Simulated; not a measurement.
# CH5 (doublet): wave-function methods side by side at distance H1–H2 along a hydrogen transfer = 1.133 Å, 6-31G

Aim: climb from Hartree-Fock through coupled cluster and multireference methods for CH5 (doublet) at one geometry and basis, and see what each rung misses.

Program: an electronic-structure code, Gaussian basis. Level of theory: 6-31G, core rule «outside noble gas», up to 1 orbitals frozen. These are calculated values, not measurements.

To be run: UHF; CCSD(T) on ROHF; CCSD(T) on UHF; BCCD(T) on ROHF; CISD; CCSDT(Q) on ROHF; CCSDT(Q) on UHF; CASSCF and MRCISD+Q, 9 electrons in 9 orbitals; CASSCF and NEVPT2, 9 electrons in 9 orbitals.

14 further runs of the same task are left out: 6 that didn't finish, 8 set aside as unsound or not needed.

### Step 1. What is computed

The geometry derives from fragments relaxed apart (PBE0/def2-TZVP) and kept rigid, so it is no stationary point. A hydrogen atom is moved between rigid fragments.

6 atoms, charge 0, spin multiplicity 2.

Atoms are counted from 1 here; the program's logs count them from 0.

Bond lengths: H2–C3 1.245 Å, C3–H4 1.080 Å, C3–H5 1.080 Å, C3–H6 1.080 Å. Angles: H2–C3–H4 90.0°, H2–C3–H5 90.0°, H2–C3–H6 90.0°, H4–C3–H5 120.0°, H4–C3–H6 120.0°, H5–C3–H6 120.0°.

In the tables R marks a restricted open-shell determinant and U an unrestricted one; 'valence' is the active space of 9 electrons in 9 orbitals; energies count from the table's Hartree-Fock row.

### Step 2. UHF

File in.yaml:

```yaml
crystal:
  periodic: [false, false, false]
  atoms:
    - {symbol: H, position_ang: [-2.163825, 0.000000, 0.000000]}
    - {symbol: H, position_ang: [-1.030825, 0.000000, 0.000000]}
    - {symbol: C, position_ang: [0.214175, 0.000000, 0.000000]}
    - {symbol: H, position_ang: [0.214175, -1.080023, 0.000000]}
    - {symbol: H, position_ang: [0.214175, 0.540011, 0.935327]}
    - {symbol: H, position_ang: [0.214175, 0.540012, -0.935327]}
basis:
  gaussian: {orbitals: 6-31G}
magnetization: {spin_polarized: true, initial_magnetization: 1}
hamiltonian: {xc: hf}
output: {orbitals: {seedname: orbitals}}
```

Run with:

```
dft run in.yaml --threads 1 --pin off --events-out ev --progress --plain --max-ram 2393MiB
```

What it wrote:

```text
Functional definition: HF
  name "HF"
  cite "Fock, Z. Phys. 61, 126 (1930) doi:10.1007/BF01340294"
  parent pbe
  exchange = exact_x
  correlation = 0
287 factors; integrals over basis functions are off by at most 4.9e-4 eV
mean field evaluation 1: about -1104.2754 eV, gradient 1.1e1 eV
mean field evaluation 2: about -1104.2723 eV, gradient 1.1e1 eV
mean field evaluation 4: about -1105.2294 eV, gradient 1.9e0 eV
mean field evaluation 8: about -1105.2880 eV, gradient 5.2e-3 eV
mean field -1105.28797210 eV, -40.6185837835 hartree, gradient 2.0e-5 eV, S^2 0.794792; 0 other end points of the search recorded, 0 dependent functions left out
reference -1105.28797210 eV, -40.6185837835 hartree; 6, 5 occupied and 13, 14 virtual orbitals, 287 factors
Total energy: -1105.28797210 eV, -40.6185837835 hartree
```

It took 0.09 s on 1 thread of Arm Neoverse V1, shared host.

From the report: ⟨S²⟩ of the determinant 0.795 (pure doublet: 0.75).

### Step 3. CCSD(T) on ROHF

Edit in.yaml of step 2 so:

```diff
@@ -11,4 +11,3 @@
   gaussian: {orbitals: 6-31G}
-magnetization: {spin_polarized: true, initial_magnetization: 1}
-hamiltonian: {xc: hf}
-output: {orbitals: {seedname: orbitals}}
+magnetization: {spin_polarized: false, initial_magnetization: 1}
+correlation: {method: ccsd_t, electrons: outside_noble_gas}
```

Same command.

What it wrote (excerpt; [...] marks lines left out):

```text
Functional definition: HF
  name "HF"
  cite "Fock, Z. Phys. 61, 126 (1930) doi:10.1007/BF01340294"
  parent pbe
[...]
287 factors; integrals over basis functions are off by at most 4.9e-4 eV
[...]
mean field -1105.04102801 eV, -40.6095087557 hartree, gradient 8.4e-6 eV, S^2 0.750000; 1 other end points of the search recorded, 0 dependent functions left out
[...]
1 core orbitals not correlated: weight in the atoms' cores, before any rotation towards them, 1.000 or more for the frozen orbitals, at most 0.000 for the correlated occupied ones
reference -1105.04102801 eV, -40.6095087557 hartree; 5, 4 occupied and 13, 14 virtual orbitals, 287 factors
second order -2.94658549 eV of doubles, -0.09690412 eV of singles
cycle   1  -3.43872980 eV  change   -3.9e-1 eV  update   5.2e-2
[...]
cycle  10  -3.68011973 eV  change   -3.7e-6 eV  update   4.4e-6
perturbative correction -0.06062527 eV, -0.0022279376 hartree
Total energy: -1108.78177301 eV, -40.7469785989 hartree
```

Wall time 0.36 s (1 thread of Arm Neoverse V1, shared host).

From the report: correlation -3.7407 eV; T1 0.026; largest double amplitude 0.09.

### Step 4. CCSD(T) on UHF

Edit in.yaml of step 3 so:

```diff
@@ -11,3 +11,3 @@
   gaussian: {orbitals: 6-31G}
-magnetization: {spin_polarized: false, initial_magnetization: 1}
+magnetization: {spin_polarized: true, initial_magnetization: 1}
 correlation: {method: ccsd_t, electrons: outside_noble_gas}
```

Same command.

What it wrote (excerpt; [...] marks lines left out):

```text
Functional definition: HF
  name "HF"
  cite "Fock, Z. Phys. 61, 126 (1930) doi:10.1007/BF01340294"
  parent pbe
[...]
287 factors; integrals over basis functions are off by at most 4.9e-4 eV
[...]
mean field -1105.28797210 eV, -40.6185837835 hartree, gradient 5.8e-6 eV, S^2 0.794792; 1 other end points of the search recorded, 0 dependent functions left out
1 core orbitals not correlated: weight in the atoms' cores, before any rotation towards them, 1.000 or more for the frozen orbitals, at most 0.000 for the correlated occupied ones
reference -1105.28797210 eV, -40.6185837835 hartree; 5, 4 occupied and 13, 14 virtual orbitals, 287 factors
second order -2.78310526 eV of doubles, -0.00000000 eV of singles
cycle   1  -3.18327710 eV  change   -4.0e-1 eV  update   5.2e-2
[...]
cycle  10  -3.43739726 eV  change   -2.4e-6 eV  update   3.5e-6
perturbative correction -0.05560152 eV, -0.0020433183 hartree
Total energy: -1108.78097088 eV, -40.7469491211 hartree
```

It took 0.36 s on 1 thread of Arm Neoverse V1, shared host.

From the report: ⟨S²⟩ of the determinant 0.795 (pure doublet: 0.75); correlation -3.4930 eV; T1 0.014; largest double amplitude 0.09.

### Step 5. BCCD(T) on ROHF

Edit in.yaml of step 4 so:

```diff
@@ -11,3 +11,3 @@
   gaussian: {orbitals: 6-31G}
-magnetization: {spin_polarized: true, initial_magnetization: 1}
-correlation: {method: ccsd_t, electrons: outside_noble_gas}
+magnetization: {spin_polarized: false, initial_magnetization: 1}
+correlation: {method: bccd_t, electrons: outside_noble_gas}
```

The command is unchanged.

What it wrote (excerpt; [...] marks lines left out):

```text
Functional definition: HF
  name "HF"
  cite "Fock, Z. Phys. 61, 126 (1930) doi:10.1007/BF01340294"
  parent pbe
[...]
287 factors; integrals over basis functions are off by at most 4.9e-4 eV
[...]
mean field -1105.04102801 eV, -40.6095087557 hartree, gradient 8.4e-6 eV, S^2 0.750000; 1 other end points of the search recorded, 0 dependent functions left out
[...]
1 core orbitals not correlated: weight in the atoms' cores, before any rotation towards them, 1.000 or more for the frozen orbitals, at most 0.000 for the correlated occupied ones
reference -1105.04102801 eV, -40.6095087557 hartree; 5, 4 occupied and 13, 14 virtual orbitals, 287 factors
second order -2.94658549 eV of doubles, -0.09690412 eV of singles
cycle   1  -3.46246738 eV  change   -4.1e-1 eV  update   5.3e-2
[...]
cycle  10  -3.68045676 eV  change    3.6e-6 eV  update   4.0e-6
perturbative correction -0.05989566 eV, -0.0022011248 hartree
Total energy: -1108.78138042 eV, -40.7469641716 hartree
```

Wall time 0.48 s (1 thread of Arm Neoverse V1, shared host).

From the report: correlation -3.7404 eV; largest double amplitude 0.09.

### Step 6. CISD

Edit in.yaml of step 5 so:

```diff
@@ -12,2 +12,2 @@
 magnetization: {spin_polarized: false, initial_magnetization: 1}
-correlation: {method: bccd_t, electrons: outside_noble_gas}
+correlation: {active_space: {ras: {orbitals: [4, 1, 13], electrons: 9, max_holes: 2, max_particles: 2}, fixed_orbitals: true}}
```

Launched as before.

What it wrote:

```text
Functional definition: HF
  name "HF"
  cite "Fock, Z. Phys. 61, 126 (1930) doi:10.1007/BF01340294"
  parent pbe
  exchange = exact_x
  correlation = 0
287 factors; integrals over basis functions are off by at most 4.9e-4 eV
mean field evaluation 1: about -1104.2770 eV, gradient 1.4e1 eV
mean field evaluation 2: about -1104.2739 eV, gradient 1.4e1 eV
mean field evaluation 4: about -1104.9619 eV, gradient 2.3e0 eV
mean field evaluation 8: about -1105.0414 eV, gradient 2.2e-5 eV
mean field -1105.04102801 eV, -40.6095087557 hartree, gradient 8.4e-6 eV, S^2 0.750000; 0 other end points of the search recorded, 0 dependent functions left out
reference -1105.04102801 eV, -40.6095087557 hartree; 6, 5 occupied and 13, 14 virtual orbitals, 287 factors
state -1108.54092077 eV, -40.7381274423 hartree
Total energy: -1108.54092077 eV, -40.7381274423 hartree
```

Wall time 0.36 s (1 thread of Arm Neoverse V1, shared host).

From the report: 3,916 determinants.

### Step 7. CCSDT(Q) on ROHF

Edit in.yaml of step 6 so:

```diff
@@ -12,2 +12,2 @@
 magnetization: {spin_polarized: false, initial_magnetization: 1}
-correlation: {active_space: {ras: {orbitals: [4, 1, 13], electrons: 9, max_holes: 2, max_particles: 2}, fixed_orbitals: true}}
+correlation: {method: ccsdt_q, electrons: outside_noble_gas}
```

The command is unchanged.

What it wrote (excerpt; [...] marks lines left out):

```text
Functional definition: HF
  name "HF"
  cite "Fock, Z. Phys. 61, 126 (1930) doi:10.1007/BF01340294"
  parent pbe
[...]
439 factors; integrals over basis functions are off by at most 1.2e-7 eV
[...]
mean field -1105.04102456 eV, -40.6095086289 hartree, gradient 8.5e-6 eV, S^2 0.750000; 1 other end points of the search recorded, 0 dependent functions left out
[...]
1 core orbitals not correlated: weight in the atoms' cores, before any rotation towards them, 1.000 or more for the frozen orbitals, at most 0.000 for the correlated occupied ones
reference -1105.04102456 eV, -40.6095086289 hartree; 5, 4 occupied and 13, 14 virtual orbitals, 439 factors
second order -2.94663906 eV of doubles, -0.09690396 eV of singles
cycle   1  -3.43875379 eV  change   -3.9e-1 eV  update   5.6e-2
[...]
cycle  14  -3.74941820 eV  change    2.9e-7 eV  update   1.9e-7
perturbative correction -0.00338603 eV, -0.0001244342 hartree
Total energy: -1108.79382879 eV, -40.7474216405 hartree
```

Run time: 2.7 s. Hardware: 1 thread of Arm Neoverse V1, shared host.

From the report: correlation -3.7528 eV; T1 0.026; largest double amplitude 0.09.

### Step 8. CCSDT(Q) on UHF

Edit in.yaml of step 7 so:

```diff
@@ -11,3 +11,3 @@
   gaussian: {orbitals: 6-31G}
-magnetization: {spin_polarized: false, initial_magnetization: 1}
+magnetization: {spin_polarized: true, initial_magnetization: 1}
 correlation: {method: ccsdt_q, electrons: outside_noble_gas}
```

Same command.

What it wrote (excerpt; [...] marks lines left out):

```text
Functional definition: HF
  name "HF"
  cite "Fock, Z. Phys. 61, 126 (1930) doi:10.1007/BF01340294"
  parent pbe
[...]
439 factors; integrals over basis functions are off by at most 1.2e-7 eV
[...]
mean field -1105.28796769 eV, -40.6185836215 hartree, gradient 5.9e-6 eV, S^2 0.794792; 1 other end points of the search recorded, 0 dependent functions left out
1 core orbitals not correlated: weight in the atoms' cores, before any rotation towards them, 1.000 or more for the frozen orbitals, at most 0.000 for the correlated occupied ones
reference -1105.28796769 eV, -40.6185836215 hartree; 5, 4 occupied and 13, 14 virtual orbitals, 439 factors
second order -2.78315655 eV of doubles, -0.00000000 eV of singles
cycle   1  -3.18330072 eV  change   -4.0e-1 eV  update   5.5e-2
[...]
cycle  14  -3.50280938 eV  change    4.2e-7 eV  update   1.9e-7
perturbative correction -0.00317664 eV, -0.0001167394 hartree
Total energy: -1108.79395371 eV, -40.7474262315 hartree
```

It took 2.4 s on 1 thread of Arm Neoverse V1, shared host.

From the report: ⟨S²⟩ of the determinant 0.795 (pure doublet: 0.75); correlation -3.5060 eV; T1 0.014; largest double amplitude 0.09.

### Step 9. CASSCF and MRCISD+Q, 9 electrons in 9 orbitals

Edit in.yaml of step 8 so:

```diff
@@ -11,3 +11,3 @@
   gaussian: {orbitals: 6-31G}
-magnetization: {spin_polarized: true, initial_magnetization: 1}
-correlation: {method: ccsdt_q, electrons: outside_noble_gas}
+magnetization: {spin_polarized: false, initial_magnetization: 1}
+correlation: {method: fic_mrcisd_q, electrons: outside_noble_gas, active_space: {window: {electrons: 9, orbitals: 9}, shells: [{species: C, l: s, shell: 2}, {species: C, l: p, shell: 2}, {species: H, l: s, shell: 1}]}}
```

The command is unchanged.

What it wrote (excerpt; [...] marks lines left out):

```text
Functional definition: HF
  name "HF"
  cite "Fock, Z. Phys. 61, 126 (1930) doi:10.1007/BF01340294"
  parent pbe
[...]
439 factors; integrals over basis functions are off by at most 1.2e-7 eV
[...]
mean field -1105.04102456 eV, -40.6095086289 hartree, gradient 8.5e-6 eV, S^2 0.750000; 0 other end points of the search recorded, 0 dependent functions left out
reference -1105.04102456 eV, -40.6095086289 hartree; 6, 5 occupied and 13, 14 virtual orbitals, 439 factors
state -1107.66436224 eV, -40.7059145105 hartree
contracted CI cycle   1: correlation 0.00000000 eV, 0.0000000000 hartree, residual 8.30e0 eV
contracted CI cycle   2: correlation -1.05608245 eV, -0.0388103142 hartree, residual 1.75e0 eV
contracted CI cycle   3: correlation -1.10222352 eV, -0.0405059673 hartree, residual 3.15e-1 eV
contracted CI cycle   4: correlation -1.10367175 eV, -0.0405591888 hartree, residual 7.43e-2 eV
contracted CI cycle   5: correlation -1.10374777 eV, -0.0405619824 hartree, residual 1.63e-2 eV
contracted CI cycle   6: correlation -1.10375112 eV, -0.0405621054 hartree, residual 3.29e-3 eV
contracted CI cycle   7: correlation -1.10375127 eV, -0.0405621109 hartree, residual 6.37e-4 eV
state -1107.66436224 eV, -40.7059145105 hartree; corrected -1108.78932397 eV, -40.7472560916 hartree
Total energy: -1108.78932397 eV, -40.7472560916 hartree
Checks for a lower state left out: starts, orbital_swaps
```

It took 4.5 s on 1 thread of Arm Neoverse V1, shared host; peak memory 0.31 GiB.

From the report: 8,036 determinants; active occupations 1.98, 1.98, 1.98, 1.96, 1.00, 0.04, 0.02, 0.02, 0.02.

### Step 10. CASSCF and NEVPT2, 9 electrons in 9 orbitals

Edit in.yaml of step 9 so:

```diff
@@ -12,2 +12,2 @@
 magnetization: {spin_polarized: false, initial_magnetization: 1}
-correlation: {method: fic_mrcisd_q, electrons: outside_noble_gas, active_space: {window: {electrons: 9, orbitals: 9}, shells: [{species: C, l: s, shell: 2}, {species: C, l: p, shell: 2}, {species: H, l: s, shell: 1}]}}
+correlation: {method: sc_nevpt2, electrons: outside_noble_gas, active_space: {window: {electrons: 9, orbitals: 9}, shells: [{species: C, l: s, shell: 2}, {species: C, l: p, shell: 2}, {species: H, l: s, shell: 1}]}}
```

The command is unchanged.

What it wrote:

```text
Functional definition: HF
  name "HF"
  cite "Fock, Z. Phys. 61, 126 (1930) doi:10.1007/BF01340294"
  parent pbe
  exchange = exact_x
  correlation = 0
439 factors; integrals over basis functions are off by at most 1.2e-7 eV
mean field evaluation 1: about -1104.2770 eV, gradient 1.4e1 eV
mean field evaluation 2: about -1104.2739 eV, gradient 1.4e1 eV
mean field evaluation 4: about -1104.9619 eV, gradient 2.3e0 eV
mean field evaluation 8: about -1105.0414 eV, gradient 2.2e-5 eV
mean field -1105.04102456 eV, -40.6095086289 hartree, gradient 8.5e-6 eV, S^2 0.750000; 0 other end points of the search recorded, 0 dependent functions left out
reference -1105.04102456 eV, -40.6095086289 hartree; 6, 5 occupied and 13, 14 virtual orbitals, 439 factors
state -1107.66436224 eV, -40.7059145105 hartree
state -1107.66436224 eV, -40.7059145105 hartree; corrected -1108.53926827 eV, -40.7380667141 hartree
Total energy: -1108.53926827 eV, -40.7380667141 hartree
Checks for a lower state left out: starts, orbital_swaps
```

It took 2.6 s on 1 thread of Arm Neoverse V1, shared host.

From the report: 8,036 determinants; active occupations 1.98, 1.98, 1.98, 1.96, 1.00, 0.04, 0.02, 0.02, 0.02.

### Step 11. Natural occupations

Natural occupations of the CASSCF valence state about the gap (report; correlated orbitals 1 to 9): 1.983, 1.977, 1.977, 1.959, 1.000, 0.042, 0.022, 0.020, 0.020. The count of effectively unpaired electrons, Σ n²(2 − n)², is 1.02; a single determinant of this spin has 1.

### Step 12. All levels against the top one

The yardstick is UCCSDT(Q), where the cluster series has nearly closed. Rows without a time come out of other runs: HF, MP2 and CCSD of CCSD(T), CCSDT of CCSDT(Q), CASSCF and MRCISD of the multireference runs.

Differences are taken before rounding.

| method | energy from the lowest RHF (kcal/mol) | from UCCSDT(Q) (kcal/mol) | time |
| --- | --- | --- | --- |
| RHF | 0.00 | +86.54 |  |
| UHF | -5.69 | +80.85 |  |
| RMP2 | -70.18 | +16.36 |  |
| UMP2 | -69.87 | +16.67 |  |
| CISD | -80.71 | +5.84 | 0.36 s |
| RCCSD | -84.87 | +1.68 |  |
| UCCSD | -84.96 | +1.58 |  |
| RCCSD(T) | -86.26 | +0.28 | 0.36 s |
| UCCSD(T) | -86.25 | +0.30 | 0.36 s |
| BCCD(T) | -86.25 | +0.29 | 0.48 s |
| RCCSDT | -86.46 | +0.08 |  |
| UCCSDT | -86.47 | +0.07 |  |
| RCCSDT(Q) | -86.54 | 0.00 | 2.7 s |
| UCCSDT(Q) | -86.54 | 0 | 2.4 s |
| CASSCF valence | -60.50 | +26.05 |  |
| NEVPT2 valence | -80.67 | +5.87 | 2.6 s |
| MRCISD valence | -85.95 | +0.60 |  |
| MRCISD+Q valence | -86.44 | +0.11 | 4.5 s |

Among the levels timed on like hardware and quicker than the yardstick, those that no quicker one beats, quickest first: RCCSD(T) (0.36 s, +0.28 kcal/mol). Runs this short are mostly start-up, so their order is noise.

### Step 13. Summary of results

| quantity | value |
| --- | --- |
| UCCSDT(Q) below the RHF energy | -3.7529 eV |
| RMP2 from UCCSDT(Q) | +16.36 kcal/mol |
| UMP2 from UCCSDT(Q) | +16.67 kcal/mol |
| RCCSD from UCCSDT(Q) | +1.68 kcal/mol |
| RCCSD(T) from UCCSDT(Q) | +0.28 kcal/mol |
| UCCSD(T) from UCCSDT(Q) | +0.30 kcal/mol |
| RCCSDT(Q) from UCCSDT(Q) | 0.00 kcal/mol |
| NEVPT2 valence from UCCSDT(Q) | +5.87 kcal/mol |
| MRCISD+Q valence from UCCSDT(Q) | +0.11 kcal/mol |
| levels within 1 kcal/mol (43 meV) | RCCSD(T), UCCSD(T), BCCD(T), RCCSDT, UCCSDT, RCCSDT(Q), MRCISD valence, MRCISD+Q valence |
| T1 diagnostic | 0.026 |
| effectively unpaired electrons | 1.02 |

In words: RCCSD(T) misses by +0.28 kcal/mol, 0.3 % of the correlation energy. One determinant dominates. Of the multireference levels listed MRCISD+Q valence comes nearest in total energy (+0.11 kcal/mol), which doesn't show that its space is the better one. These misses are within one basis, not against nature; the frozen cores of restricted and unrestricted runs differ, which can shift their rows.
